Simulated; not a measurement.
NiO, first-principles data

NiO:
```
CELL_PARAMETERS angstrom
      1.47771     0.85315     4.81265
     -1.47771     0.85315     4.81265
      0.00000    -1.70631     4.81265
ATOMIC_POSITIONS crystal
  Ni 0.00000 0.00000 0.00000
  O  0.75000 0.75000 0.75000
  Ni 0.50000 0.50000 0.50000
  O  0.25000 0.25000 0.25000
```
The run started spin-polarised and ended antiferromagnetic, with opposite spins on the two Ni atoms.

Rock salt, parent space group Fm-3m (No. 225); pseudocubic conventional cell a = b = c = 4.1757 Å. The spin order distorts the relaxed cell slightly to rhombohedral, R-3m (No. 166).

Method: DFT-HSE06 with PAW potentials. Structure relaxed to zero pressure with the same functional. Other levels are named where they apply.

**Cell and energy**

- Volume per atom: 9.10 Å³
- Density: 6.81 g/cm³

**Electronic structure**

- Band gap: 4.51 eV (indirect)
- Valence-band maximum: at T
- Conduction-band minimum: at Γ
- Smallest direct gap on the standard path: 5.01 eV

**Magnetism**

Magnetic order: antiferromagnetic
Net moment: 0.00 μB per atom

**Mechanics**

Bulk modulus (Birch–Murnaghan fit): 211 GPa
Pressure derivative B′: 4.4

Measured values beside these (the calculation is for a static lattice, so differences also hold thermal and zero-point effects unless the basis says static lattice):

```tsv
quantity	measured	HSE06	basis and source
gap (eV)	3.70	4.51	optical gap; temperature not stated; as given in Peitao Liu, Cesare Franchini, Martijn Marsman et al., Journal of Physics Condensed Matter (2019), arXiv:1902.05025
```

The cell was relaxed with HSE06 under the symmetry of its start, as lowered by the spin order. Spin order of the final state: antiferromagnetic, chosen from 3 collinear starts compared on coarse meshes with r²SCAN (ties went to the first, and starts can fall back to one state), not a proven ground state. Textbook magnetic order: antiferromagnetic. Other orbital occupations within this spin state were not tried. The hybrid was solved on a coarse mesh, the path and, where they were found, the r²SCAN edge points; its band edges are the extreme levels among these. Point labels and valley counts follow the cell and symmetry of the run, lower than the named group.

Potentials: the earlier of the program's two PAW sets. The files were generated under PBE; for other functionals the program regenerates the frozen cores, and for LDA and PBEsol the local potential too.
